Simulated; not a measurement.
# AlH2+ (triplet): wave-function methods side by side at distance Al1–H2 = 2.798 Å, cc-pVTZ, part 2 of 2

Gaussian basis; cc-pVTZ, core rule «outside noble gas», up to 5 orbitals frozen. The steps go on from the part before.

## 9. CASSCF and MRCISD+Q, 4 electrons in 4 orbitals

in.yaml

```yaml
crystal:
  periodic: [false, false, false]
  atoms:
    - {symbol: Al, position_ang: [0.000000, -0.019532, -0.133983]}
    - {symbol: H, position_ang: [0.000000, 1.441976, 2.251976]}
    - {symbol: H, position_ang: [0.000000, -0.919111, 1.334608]}
basis:
  gaussian: {orbitals: cc-pVTZ}
total_charge: 1
magnetization: {spin_polarized: false, initial_magnetization: 2}
correlation: {method: fic_mrcisd_q, electrons: outside_noble_gas, active_space: {window: {electrons: 4, orbitals: 4}}}
```

On the command line:

```console
$ dft run in.yaml --threads 1 --pin off --events-out ev --progress --plain --max-ram 2393MiB
```

What it wrote, cut to the lines that bear on the results:

```text
Functional definition: HF
  name "HF"
  cite "Fock, Z. Phys. 61, 126 (1930) doi:10.1007/BF01340294"
  parent pbe
[...]
362 factors; integrals over basis functions are off by at most 9.2e-4 eV
[...]
mean field -6603.86759580 eV, -242.6876578833 hartree, gradient 2.4e-6 eV, S^2 2.000000; 0 other end points of the search recorded, 0 dependent functions left out
reference -6603.86759580 eV, -242.6876578833 hartree; 8, 6 occupied and 54, 56 virtual orbitals, 362 factors
state -6604.48754301 eV, -242.7104405232 hartree
contracted CI cycle   1: correlation 0.00000000 eV, 0.0000000000 hartree, residual 6.50e0 eV
contracted CI cycle   2: correlation -0.79882786 eV, -0.0293563822 hartree, residual 2.04e0 eV
contracted CI cycle   3: correlation -0.86531990 eV, -0.0317999197 hartree, residual 6.05e-1 eV
contracted CI cycle   4: correlation -0.87244457 eV, -0.0320617464 hartree, residual 2.42e-1 eV
contracted CI cycle   5: correlation -0.87340752 eV, -0.0320971342 hartree, residual 8.13e-2 eV
contracted CI cycle   6: correlation -0.87351836 eV, -0.0321012078 hartree, residual 2.72e-2 eV
contracted CI cycle   7: correlation -0.87352985 eV, -0.0321016300 hartree, residual 8.78e-3 eV
contracted CI cycle   8: correlation -0.87353106 eV, -0.0321016744 hartree, residual 2.52e-3 eV
contracted CI cycle   9: correlation -0.87353116 eV, -0.0321016780 hartree, residual 7.53e-4 eV
state -6604.48754301 eV, -242.7104405232 hartree; corrected -6605.38814566 eV, -242.7435370602 hartree
Total energy: -6605.38814566 eV, -242.7435370602 hartree
```

It took 1.6 s on 1 thread of Intel Xeon Platinum 8259CL at 2.50GHz, shared host.

From the report: 36 determinants; active occupations 1.96, 1.00, 1.00, 0.04.

## 10. CASSCF and NEVPT2, 4 electrons in 4 orbitals

in.yaml, as its differences from that of step 9:

```diff
@@ -10,2 +10,2 @@
 magnetization: {spin_polarized: false, initial_magnetization: 2}
-correlation: {method: fic_mrcisd_q, electrons: outside_noble_gas, active_space: {window: {electrons: 4, orbitals: 4}}}
+correlation: {method: sc_nevpt2, electrons: outside_noble_gas, active_space: {window: {electrons: 4, orbitals: 4}}}
```

Launched as before.

What it wrote:

```text
Functional definition: HF
  name "HF"
  cite "Fock, Z. Phys. 61, 126 (1930) doi:10.1007/BF01340294"
  parent pbe
  exchange = exact_x
  correlation = 0
362 factors; integrals over basis functions are off by at most 9.2e-4 eV
mean field evaluation 1: about -6603.0684 eV, gradient 6.4e0 eV
mean field evaluation 2: about -6603.0705 eV, gradient 6.4e0 eV
mean field evaluation 4: about -6603.8125 eV, gradient 1.0e0 eV
mean field evaluation 8: about -6603.8675 eV, gradient 8.0e-2 eV
mean field -6603.86759580 eV, -242.6876578833 hartree, gradient 2.4e-6 eV, S^2 2.000000; 0 other end points of the search recorded, 0 dependent functions left out
reference -6603.86759580 eV, -242.6876578833 hartree; 8, 6 occupied and 54, 56 virtual orbitals, 362 factors
state -6604.48754301 eV, -242.7104405232 hartree
state -6604.48754301 eV, -242.7104405232 hartree; corrected -6605.03231659 eV, -242.7304605832 hartree
Total energy: -6605.03231659 eV, -242.7304605832 hartree
```

It took 1.3 s on 1 thread of Intel Xeon Platinum 8259CL at 2.50GHz, shared host.

From the report: 36 determinants; active occupations 1.96, 1.00, 1.00, 0.04.

## 11. CASSCF and MRCISD+Q, 4 electrons in 6 orbitals

in.yaml, as its differences from that of step 10:

```diff
@@ -10,2 +10,2 @@
 magnetization: {spin_polarized: false, initial_magnetization: 2}
-correlation: {method: sc_nevpt2, electrons: outside_noble_gas, active_space: {window: {electrons: 4, orbitals: 4}}}
+correlation: {method: fic_mrcisd_q, electrons: outside_noble_gas, active_space: {window: {electrons: 4, orbitals: 6}, shells: [{species: Al, l: s, shell: 3}, {species: Al, l: p, shell: 3}, {species: H, l: s, shell: 1}]}}
```

Same command.

What it wrote, cut to the lines that bear on the results:

```text
Functional definition: HF
  name "HF"
  cite "Fock, Z. Phys. 61, 126 (1930) doi:10.1007/BF01340294"
  parent pbe
[...]
712 factors; integrals over basis functions are off by at most 2.1e-7 eV
[...]
mean field -6603.86760471 eV, -242.6876582109 hartree, gradient 3.0e-6 eV, S^2 2.000000; 0 other end points of the search recorded, 0 dependent functions left out
reference -6603.86760471 eV, -242.6876582109 hartree; 8, 6 occupied and 54, 56 virtual orbitals, 712 factors
state -6604.80952991 eV, -242.7222733237 hartree
contracted CI cycle   1: correlation 0.00000000 eV, 0.0000000000 hartree, residual 5.71e0 eV
contracted CI cycle   2: correlation -0.53677555 eV, -0.0197261377 hartree, residual 1.42e0 eV
contracted CI cycle   3: correlation -0.56454956 eV, -0.0207468136 hartree, residual 3.09e-1 eV
contracted CI cycle   4: correlation -0.56601068 eV, -0.0208005087 hartree, residual 8.10e-2 eV
contracted CI cycle   5: correlation -0.56608985 eV, -0.0208034182 hartree, residual 1.77e-2 eV
contracted CI cycle   6: correlation -0.56609406 eV, -0.0208035728 hartree, residual 4.39e-3 eV
contracted CI cycle   7: correlation -0.56609430 eV, -0.0208035817 hartree, residual 9.38e-4 eV
state -6604.80952991 eV, -242.7222733237 hartree; corrected -6605.38414648 eV, -242.7433900930 hartree
Total energy: -6605.38414648 eV, -242.7433900930 hartree
Checks for a lower state left out: starts, orbital_swaps
```

It took 2 s on 1 thread of Intel Xeon Platinum 8259CL at 2.50GHz, shared host.

From the report: 125 determinants; active occupations 1.93, 1.00, 0.99, 0.04, 0.02, 0.02.

## 12. CASSCF and NEVPT2, 4 electrons in 6 orbitals

in.yaml

```yaml
crystal:
  periodic: [false, false, false]
  atoms:
    - {symbol: Al, position_ang: [0.000000, -0.019532, -0.133983]}
    - {symbol: H, position_ang: [0.000000, 1.441976, 2.251976]}
    - {symbol: H, position_ang: [0.000000, -0.919111, 1.334608]}
basis:
  gaussian: {orbitals: cc-pVTZ}
total_charge: 1
magnetization: {spin_polarized: false, initial_magnetization: 2}
correlation: {method: sc_nevpt2, electrons: outside_noble_gas, active_space: {window: {electrons: 4, orbitals: 6}, shells: [{species: Al, l: s, shell: 3}, {species: Al, l: p, shell: 3}, {species: H, l: s, shell: 1}]}}
```

The command is unchanged.

What it wrote:

```text
Functional definition: HF
  name "HF"
  cite "Fock, Z. Phys. 61, 126 (1930) doi:10.1007/BF01340294"
  parent pbe
  exchange = exact_x
  correlation = 0
712 factors; integrals over basis functions are off by at most 2.1e-7 eV
mean field evaluation 1: about -6603.0682 eV, gradient 6.4e0 eV
mean field evaluation 2: about -6603.0704 eV, gradient 6.4e0 eV
mean field evaluation 4: about -6603.8125 eV, gradient 1.0e0 eV
mean field evaluation 8: about -6603.8675 eV, gradient 8.0e-2 eV
mean field -6603.86760471 eV, -242.6876582109 hartree, gradient 3.0e-6 eV, S^2 2.000000; 0 other end points of the search recorded, 0 dependent functions left out
reference -6603.86760471 eV, -242.6876582109 hartree; 8, 6 occupied and 54, 56 virtual orbitals, 712 factors
state -6604.80952991 eV, -242.7222733237 hartree
state -6604.80952991 eV, -242.7222733237 hartree; corrected -6605.21774152 eV, -242.7372748234 hartree
Total energy: -6605.21774152 eV, -242.7372748234 hartree
Checks for a lower state left out: starts, orbital_swaps
```

Wall time 1.2 s (1 thread of Intel Xeon Platinum 8259CL at 2.50GHz, shared host).

From the report: 125 determinants; active occupations 1.93, 1.00, 0.99, 0.04, 0.02, 0.02.

## 13. Full CI

in.yaml

```yaml
crystal:
  periodic: [false, false, false]
  atoms:
    - {symbol: Al, position_ang: [0.000000, -0.019532, -0.133983]}
    - {symbol: H, position_ang: [0.000000, 1.441976, 2.251976]}
    - {symbol: H, position_ang: [0.000000, -0.919111, 1.334608]}
basis:
  gaussian: {orbitals: cc-pVTZ}
total_charge: 1
magnetization: {spin_polarized: false, initial_magnetization: 2}
correlation: {method: fci, electrons: outside_noble_gas}
```

Same command.

What it wrote:

```text
Functional definition: HF
  name "HF"
  cite "Fock, Z. Phys. 61, 126 (1930) doi:10.1007/BF01340294"
  parent pbe
  exchange = exact_x
  correlation = 0
712 factors; integrals over basis functions are off by at most 2.1e-7 eV
mean field evaluation 1: about -6603.0682 eV, gradient 6.4e0 eV
mean field evaluation 2: about -6603.0704 eV, gradient 6.4e0 eV
mean field evaluation 4: about -6603.8125 eV, gradient 1.0e0 eV
mean field evaluation 8: about -6603.8675 eV, gradient 8.0e-2 eV
mean field -6603.86760471 eV, -242.6876582109 hartree, gradient 3.0e-6 eV, S^2 2.000000; 0 other end points of the search recorded, 0 dependent functions left out
mean field evaluation 16: about -6603.1692 eV, gradient 6.8e0 eV
5 core orbitals not correlated: weight in the atoms' cores, before any rotation towards them, 1.000 or more for the frozen orbitals, at most 0.000 for the correlated occupied ones
reference -6603.86760471 eV, -242.6876582109 hartree; 3, 1 occupied and 54, 56 virtual orbitals, 712 factors
state -6605.39386559 eV, -242.7437472635 hartree
Total energy: -6605.39386559 eV, -242.7437472635 hartree
```

It took 7 s on 1 thread of Intel Xeon Platinum 8259CL at 2.50GHz, shared host; peak memory 0.27 GiB.

From the report: 1,292,040 determinants, symmetry A'.

## 14. Natural occupations

Natural occupations of the FCI state about the gap (report; correlated orbitals 1 to 10): 1.920, 0.999, 0.987, 0.033, 0.020, 0.019, 0.005, 0.005, 0.005, 0.002. The count of effectively unpaired electrons, Σ n²(2 − n)², is 2.03; a single determinant of this spin has 2.

## 15. All levels against the top one

The yardstick is full CI for this spin, exact in this basis with these frozen cores. Rows without a time come out of other runs: HF, MP2 and CCSD of CCSD(T), CCSDT of CCSDT(Q), CASSCF and MRCISD of the multireference runs.

Differences are taken before rounding.

| method | energy from the lowest RHF (kcal/mol) | from FCI (kcal/mol) | time |
| --- | --- | --- | --- |
| RHF | 0.00 | +35.20 |  |
| UHF | -4.25 | +30.95 |  |
| RMP2 | -24.89 | +10.30 |  |
| UMP2 | -25.63 | +9.56 |  |
| CISD | -34.23 | +0.97 | 1.2 s |
| RCCSD | -34.31 | +0.89 |  |
| UCCSD | -34.57 | +0.62 |  |
| RCCSD(T) | -34.98 | +0.22 | 1.4 s |
| UCCSD(T) | -35.03 | +0.17 | 1.1 s |
| BCCD(T) | -35.00 | +0.20 | 1.8 s |
| RCCSDT | -35.19 | 0.00 |  |
| UCCSDT | -35.22 | -0.03 |  |
| RCCSDT(Q) | -35.20 | 0.00 | 14 s |
| UCCSDT(Q) | -35.23 | -0.03 | 14 s |
| CASSCF pair | -14.30 | +20.90 |  |
| NEVPT2 pair | -26.86 | +8.34 | 1.3 s |
| MRCISD pair | -34.44 | +0.76 |  |
| MRCISD+Q pair | -35.06 | +0.13 | 1.6 s |
| CASSCF valence | -21.72 | +13.48 |  |
| NEVPT2 valence | -31.14 | +4.06 | 1.2 s |
| MRCISD valence | -34.78 | +0.42 |  |
| MRCISD+Q valence | -34.97 | +0.22 | 2 s |
| FCI | -35.20 | 0 | 7 s |

Among the levels timed on like hardware and quicker than the yardstick, those that no quicker one beats, quickest first: UCCSD(T) (1.1 s, +0.17 kcal/mol); MRCISD+Q pair (1.6 s, +0.13 kcal/mol).

## 16. Summary of results

What follows sums up all 2 parts.

| quantity | value |
| --- | --- |
| FCI below the RHF energy | -1.5263 eV |
| RMP2 from FCI | +10.30 kcal/mol |
| UMP2 from FCI | +9.56 kcal/mol |
| RCCSD from FCI | +0.89 kcal/mol |
| RCCSD(T) from FCI | +0.22 kcal/mol |
| UCCSD(T) from FCI | +0.17 kcal/mol |
| RCCSDT(Q) from FCI | 0.00 kcal/mol |
| UCCSDT(Q) from FCI | -0.03 kcal/mol |
| NEVPT2 pair from FCI | +8.34 kcal/mol |
| MRCISD+Q pair from FCI | +0.13 kcal/mol |
| NEVPT2 valence from FCI | +4.06 kcal/mol |
| levels within 1 kcal/mol (43 meV) | CISD, RCCSD, UCCSD, RCCSD(T), UCCSD(T), BCCD(T), RCCSDT, UCCSDT, RCCSDT(Q), UCCSDT(Q), MRCISD pair, MRCISD+Q pair, MRCISD valence, MRCISD+Q valence |
| T1 diagnostic | 0.051 |
| effectively unpaired electrons | 2.03 |

RCCSD(T) lands +0.22 kcal/mol from the yardstick (0.6 % of the correlation energy). The occupations are near whole numbers, but T1 = 0.051 shows that the orbitals relax strongly. Of the multireference levels listed MRCISD+Q pair comes nearest in total energy (+0.13 kcal/mol), which doesn't show that its space is the better one. These misses are within one basis, not against nature; the frozen cores of restricted and unrestricted runs differ, which can shift their rows.

For cost: MRCISD+Q pair gets within 0.13 kcal/mol in 1.6 s, where FCI took 7 s; the quickest level in the cost chart, UCCSD(T), takes 1.1 s and misses by 0.17 kcal/mol.
